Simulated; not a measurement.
Optical anisotropy in uniaxial crystals

Candidates compared on computed values. A wave plate or polarising prism needs a large difference between the ordinary and extraordinary index, and a gap wide enough to pass the light.

The reference row is sapphire. Wavelength 2000 nm, with the indices taken from ε∞; only gaps 0.6 eV or more above the photon energy were drawn.

Where the numbers come from: ε∞ across c, ε∞ along c: PBE, linear response; gap: HSE06, on its own or a semilocal cell. The D3 dispersion term is added in values of the rows GaS, hexagonal BN, MoSe2, MoS2, HfS2. Cells of the HSE06 gaps: the PBE+D3(BJ) cell for GaS, HfS2; the r²SCAN+D4 cell for hexagonal BN, MoSe2, MoS2; its own cell for LiNbO3, sapphire.

The figures follow from the printed values by these rules: n_o = √(ε∞ across c); n_e = √(ε∞ along c); Δn = n_e − n_o; zero-order plate = λ/(4|Δn|).

```
crystal                        ε∞ across c  ε∞ along c  E_g (eV)  measured gap (eV)     n_o     n_e       Δn  quarter-wave plate (μm)
-----------------------------  -----------  ----------  --------  -----------------  ------  ------  -------  -----------------------
GaS (P6₃/mmc)                        6.989       5.489      2.25               2.50  2.6437  2.3429  −0.3008                      1.7
hexagonal BN                         4.761       2.708      5.54               6.43  2.1820  1.6456  −0.5364                     0.93
LiNbO3                               5.340       5.040      5.13                  –  2.3108  2.2450  −0.0658                      7.6
MoSe2 (P6₃/mmc)                      17.05       8.880      1.42               1.09  4.1292  2.9799  −1.1493                     0.44
MoS2 (P6₃/mmc)                       15.55       7.154      1.47               1.23  3.9433  2.6747  −1.2686                     0.39
HfS2 (CdI2 type)                     10.66       5.795      1.65               1.80  3.2650  2.4073  −0.8577                     0.58
sapphire (α-Al2O3), reference        3.286       3.252      8.16                  –  1.8127  1.8033  −0.0094                       53
```

Runs started from generated or typed cells of the structure named: hexagonal BN; MoSe2 (for some of its values); MoS2 (for some of its values). Spin–orbit coupling is left out unless named; it moves the gap of GaS, LiNbO3, MoSe2, MoS2, HfS2 by under 0.05 eV.

The steps for LiNbO3:

1. n_o = √5.340 = 2.3108
2. n_e = √5.040 = 2.2450
3. Δn = 2.2450 − 2.3108 = −0.0658
4. plate thickness: 2000 nm/(4 × |−0.0658|) = 7.6 μm

For sapphire, step by step:

1. n_o = √3.286 = 1.8127
2. n_e = √3.252 = 1.8033
3. Δn = 1.8033 − 1.8127 = −0.0094
4. plate thickness: 2000 nm/(4 × |−0.0094|) = 53 μm

By plate thickness (thinnest first): MoS2 (0.39 ± 0.031), MoSe2 (0.44 ± 0.036), HfS2 (0.58 ± 0.047), hexagonal BN (0.93 ± 0.075), GaS (1.7 ± 0.14), LiNbO3 (7.6 ± 1.1), sapphire (53 ± 36). The ± follows from allowances picked for this note (ε∞ across c 0.5 %, ε∞ along c 0.5 %, 8 % for the model), carried to first order and added in quadrature; ≈ joins neighbours closer than their two ± added in quadrature. At the edge of that rule, so that a last digit could turn the call: MoSe2 and MoS2. 6 of the 6 others clearly beat the reference on this figure.

Positive uniaxial (n_e over n_o): none. Negative: GaS, hexagonal BN, LiNbO3, MoSe2, MoS2, HfS2, sapphire.

Gap, computed minus measured: GaS −0.25 eV, hexagonal BN −0.89 eV, MoSe2 +0.33 eV, MoS2 +0.24 eV, HfS2 −0.15 eV.

ε∞ is the long-wavelength electronic value; dispersion raises indices towards the gap. A plate needs the c axis in its plane, while layered crystals cleave across c. Where several phases of a formula are at hand, those over 0.1 eV/atom above the lowest were not drawn (by r²SCAN where it compared them, else by the largest value; a layered or molecular lowest phase counts only with a dispersion term); other phases could lie lower still. Crystals of Pb, Bi, Tl or Hg, those whose gap spin–orbit coupling moves by over 0.3 eV, and those of Te, I or Sb with no such test at hand were not drawn. Values belong to the structures named, which need not be the stable ones; other polymorphs differ. Rows were sampled with a lean to familiar crystals, related or not, whatever their agreement with measurement; tables with many equal figures were not kept. Limits of the draw: |Δn| over 0.006; no unfamiliar magnets, and cubic perovskites only if shown or known to be stable. As a rule kept out of such tables: 4f compounds, open-shell compounds run without a Hubbard term, cells found unstable in the tests at hand, cells close to a higher symmetry, and runs set to a pressure or over 12 % in volume from the crystal's fullest run. A dash marks a value that is not given here.

A measured value of the kinds listed is shown where the reference table holds a checked lead value of that kind for the structure, not marked there as doubtful, approximate or recalled, whatever its agreement with ours; values from the Materials Project, the COD, web pages and sources after 2024 are not used, and direct gaps only where our runs find the gap direct. Measured values: GaS gap (compiled measured gap; kind and temperature not stated; temperature not stated), as given in Kothakonda et al. 2022, arXiv:2208.02841. hexagonal BN gap (VBM→CBM, indirect; static lattice; zero-temperature vibrational correction of 0.35 eV (computed, DFT) added back), as given in Hunt et al. 2020, arXiv:2003.06608. MoSe2 gap (bulk 2H; room temperature), MoS2 gap (bulk 2H; room temperature), as given in Bastos et al. 2019, arXiv:1903.08112. HfS2 gap (fundamental, indirect; temperature not stated), as given in Rybak et al. 2022, arXiv:2210.12074. Differences from them hold thermal and zero-point effects unless the basis says static lattice.
